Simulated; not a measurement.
MnSi in space group P2_13 (No. 198; Mn on 4a, Si on 4a), the unnamed program at the PBE level (PAW), all energies at zero smearing, with the estimated change up to a 700 eV cutoff added, with one set of potentials and settings (totals compare only within such a set). Cell of 8 atoms (4 Mn, 4 Si): -18142.307 eV.

```tsv
element	reference phase	E (eV/atom)
Mn	I-43m, 29 atoms in the cell, spin-polarised	-3898.8678
Si	Fd-3m, 2 atoms in the cell	-635.8114
```

Formation energy per atom, worked out: (-18142.307 − 4×(-3898.8678) − 4×(-635.8114))/8 = -0.449 eV/atom (-43 kJ per mol of atoms), at 0 K, without zero-point energy or fitted corrections.

Measured, for comparison: ΔH_f (eV/atom) -0.41 [room temperature; 298 K; as given in Amanda Wang, Ryan Kingsbury, Matthew McDermott et al., Scientific Reports (2021), doi:10.1038/s41598-021-94550-5] against -0.45. The calculation is for a static lattice.

The PBE relaxation kept the symmetry of its start. Spin order of the final state: ferromagnetic, chosen from 4 collinear starts compared on coarse meshes (ties went to the first, and starts can fall back to one state), not a proven ground state. Textbook magnetic order: helical. The references are the lowest solids computed at this level, not always the standard phases.

Potentials: the earlier of the program's two PAW sets.
